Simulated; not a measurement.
# PNH (quartet): wave-function methods side by side, def2-QZVPP

How much of the correlation energy of PNH (quartet) does each wave-function method recover here?

The runs use an electronic-structure code, Gaussian basis; def2-QZVPP, core rule «outside noble gas», up to 6 orbitals frozen.

Plan: UHF; ROHF; CCSD(T) on UHF.

## Step 1: What is computed

The geometry is a PBE0/def2-TZVP stationary point (not a proven minimum).

3 atoms, charge 0, spin multiplicity 4.

Atoms are counted from 1 here; the program's logs count them from 0.

Bond lengths: N1–P2 1.803 Å, P2–H3 1.428 Å. Angles: N1–P2–H3 94.6°.

In the tables R marks a restricted open-shell determinant and U an unrestricted one; energies count from the table's Hartree-Fock row.

## Step 2: UHF

Input file in.yaml:

```yaml
crystal:
  periodic: [false, false, false]
  atoms:
    - {symbol: N, position_ang: [0.000000, 0.052135, 1.255614]}
    - {symbol: P, position_ang: [0.000000, -0.067361, -0.543360]}
    - {symbol: H, position_ang: [0.000000, 1.345503, -0.751144]}
basis:
  gaussian: {orbitals: "def2-QZVPP.json"}
magnetization: {spin_polarized: true, initial_magnetization: 3}
hamiltonian: {xc: hf}
output: {orbitals: {seedname: orbitals}}
```

Command:

```bash
dft run in.yaml --threads 1 --pin off --events-out ev --progress --plain --max-ram 2393MiB
```

Output:

```text
Functional definition: HF
  name "HF"
  cite "Fock, Z. Phys. 61, 126 (1930) doi:10.1007/BF01340294"
  parent pbe
  exchange = exact_x
  correlation = 0
725 factors; their error is unknown
mean field evaluation 1: about -10765.8663 eV, gradient 1.3e1 eV
mean field evaluation 2: about -10767.1885 eV, gradient 6.7e0 eV
mean field evaluation 4: about -10767.7002 eV, gradient 1.1e0 eV
mean field evaluation 8: about -10767.7457 eV, gradient 2.1e-1 eV
mean field evaluation 16: about -10767.8254 eV, gradient 2.1e-5 eV
mean field evaluation 32: about -10766.6885 eV, gradient 1.5e0 eV
mean field -10767.82543006 eV, -395.7102858605 hartree, gradient 2.1e-5 eV, S^2 3.797989; 0 other end points of the search recorded, 0 dependent functions left out
reference -10767.82543006 eV, -395.7102858605 hartree; 13, 10 occupied and 144, 147 virtual orbitals, 725 factors
Total energy: -10767.82543006 eV, -395.7102858605 hartree
```

Wall time 3.4 s (1 thread of Arm Neoverse V1, shared host).

From the report: ⟨S²⟩ of the determinant 3.798 (pure quartet: 3.75).

## Step 3: ROHF

in.yaml, as its differences from that of step 2:

```diff
@@ -8,3 +8,3 @@
   gaussian: {orbitals: "def2-QZVPP.json"}
-magnetization: {spin_polarized: true, initial_magnetization: 3}
+magnetization: {spin_polarized: false, initial_magnetization: 3}
 hamiltonian: {xc: hf}
```

Same command.

Output:

```text
Functional definition: HF
  name "HF"
  cite "Fock, Z. Phys. 61, 126 (1930) doi:10.1007/BF01340294"
  parent pbe
  exchange = exact_x
  correlation = 0
725 factors; their error is unknown
mean field evaluation 1: about -10765.1977 eV, gradient 1.5e1 eV
mean field evaluation 2: about -10766.5334 eV, gradient 1.3e1 eV
mean field evaluation 4: about -10767.3454 eV, gradient 1.6e0 eV
mean field evaluation 8: about -10767.3673 eV, gradient 1.5e-1 eV
mean field evaluation 16: about -10765.2746 eV, gradient 1.5e1 eV
mean field evaluation 32: about -10766.7440 eV, gradient 2.6e0 eV
mean field evaluation 64: about -10760.8904 eV, gradient 1.3e1 eV
mean field -10767.44475413 eV, -395.6962962779 hartree, gradient 6.5e-5 eV, S^2 3.750000; 0 other end points of the search recorded, 0 dependent functions left out
reference -10767.44475413 eV, -395.6962962779 hartree; 13, 10 occupied and 144, 147 virtual orbitals, 725 factors
Total energy: -10767.44475413 eV, -395.6962962779 hartree
```

It took 4.9 s on 1 thread of Arm Neoverse V1, shared host; peak memory 0.28 GiB.

## Step 4: CCSD(T) on UHF

in.yaml, as its differences from that of step 3:

```diff
@@ -8,4 +8,3 @@
   gaussian: {orbitals: "def2-QZVPP.json"}
-magnetization: {spin_polarized: false, initial_magnetization: 3}
-hamiltonian: {xc: hf}
-output: {orbitals: {seedname: orbitals}}
+magnetization: {spin_polarized: true, initial_magnetization: 3}
+correlation: {method: ccsd_t, electrons: outside_noble_gas}
```

Command:

```bash
dft run in.yaml --threads 4 --pin off --events-out ev --progress --plain --max-ram 9574MiB
```

Output, cut to the lines that bear on the results:

```text
Functional definition: HF
  name "HF"
  cite "Fock, Z. Phys. 61, 126 (1930) doi:10.1007/BF01340294"
  parent pbe
[...]
946 factors; integrals over basis functions are off by at most 1.1e-3 eV
[...]
mean field -10767.82549581 eV, -395.7102882769 hartree, gradient 2.4e-6 eV, S^2 3.797989; 4 other end points of the search recorded, 0 dependent functions left out
determinant -10767.82549581 eV, -395.7102882769 hartree, with singles and doubles -10776.22519042 eV, -396.0189713602 hartree
determinant -10766.29275099 eV, -395.6539609436 hartree, with singles and doubles -10775.12786379 eV, -395.9786453503 hartree
6 core orbitals not correlated: weight in the atoms' cores, before any rotation towards them, 1.000 or more for the frozen orbitals, at most 0.000 for the correlated occupied ones
reference -10767.82549581 eV, -395.7102882769 hartree; 7, 4 occupied and 144, 147 virtual orbitals, 946 factors
second order -7.25702230 eV of doubles, -0.00000000 eV of singles
cycle   1  -8.19798034 eV  change   -8.2e-1 eV  update   2.4e-2
[...]
cycle  12  -8.23397711 eV  change   -2.8e-6 eV  update   8.6e-6
perturbative correction -0.35009305 eV, -0.0128656824 hartree
Total energy: -10776.40956598 eV, -396.0257470369 hartree
```

It took 11 s on 4 threads of Arm Neoverse V1, shared host; peak memory 1.6 GiB.

From the report: ⟨S²⟩ of the determinant 3.798 (pure quartet: 3.75); correlation -8.5841 eV; T1 0.026; largest double amplitude 0.03.

## Step 5: All levels against the top one

No level here is safe as a reference; UCCSD(T) serves as a yardstick only. 

| method | energy from the lowest ROHF (meV) | from UCCSD(T) (meV) | time |
| --- | --- | --- | --- |
| ROHF | 0.0 | +8964.8 |  |
| UHF | -380.7 | +8584.1 |  |
| UMP2 | -7637.8 | +1327.0 |  |
| UCCSD | -8614.7 | +350.1 |  |
| UCCSD(T) | -8964.8 | 0 | 11 s |

## Step 6: Results

```
                    quantity        value
UCCSD(T) from the ROHF energy   -8.9648 eV
          UMP2 from UCCSD(T)  +1327.0 meV
```
